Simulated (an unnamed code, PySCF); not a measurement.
# Cohesive energy of zinc-blende BP: levels of theory against measurement

Reference value: 5.14 eV/atom (measured, static lattice: zero-point vibration energy added, our sources range from 5.14 to 5.20; as tabulated in Mejia-Rodriguez and Trickey (2018), arXiv:1807.09216).

```json
[
 {"level (code)": "PBE (unnamed code)", "value (eV/atom)": "5.29", "cell (Å³/atom)": "11.76", "error (eV/atom)": "+0.15"},
 {"level (code)": "PBE-D3(BJ) (unnamed code)", "value (eV/atom)": "5.62", "cell (Å³/atom)": "11.45", "error (eV/atom)": "+0.48"},
 {"level (code)": "r²SCAN (unnamed code)", "value (eV/atom)": "5.27", "cell (Å³/atom)": "11.67", "error (eV/atom)": "+0.13"},
 {"level (code)": "MP2 (PySCF)", "value (eV/atom)": "5.78 ± 0.2", "cell (Å³/atom)": "11.29", "error (eV/atom)": "+0.64"},
 {"level (code)": "CCSD(T) (PySCF)", "value (eV/atom)": "5.38 ± 0.2", "cell (Å³/atom)": "11.50", "error (eV/atom)": "+0.24"}
]
```

Once the reference is moved by up to 0.06 eV/atom (a margin picked here for doubts on the reference and the settings) and values within 0.03 eV/atom count as equal, the nearest can be r²SCAN (+0.13 eV/atom) or PBE (+0.15 eV/atom) or, within its bar of 0.2 eV/atom, CCSD(T) (+0.24 eV/atom). MP2 (+0.64 eV/atom) has the largest printed error, but its bar of 0.2 eV/atom leaves its order against PBE-D3(BJ) (+0.48 eV/atom) open. Within 0.3 eV/atom: PBE, r²SCAN and, by its central value only, CCSD(T). All 5 levels lie above the reference.

Free atoms are spin-polarised, in the lowest state found; at levels without +SOC their spin–orbit coupling is left out.  A ± on a computed value is a rough bar: the spread of its extrapolation, a floor set from checks against published values, or a statistical error. Each level is taken at its own relaxed cell. Cutoffs differ between the levels. The unnamed code's density-functional and Hartree–Fock values are scalar-relativistic unless marked +SOC, with PAW data made under PBE.

Differences are worked out from the printed values.

The unnamed code is a first-principles code.
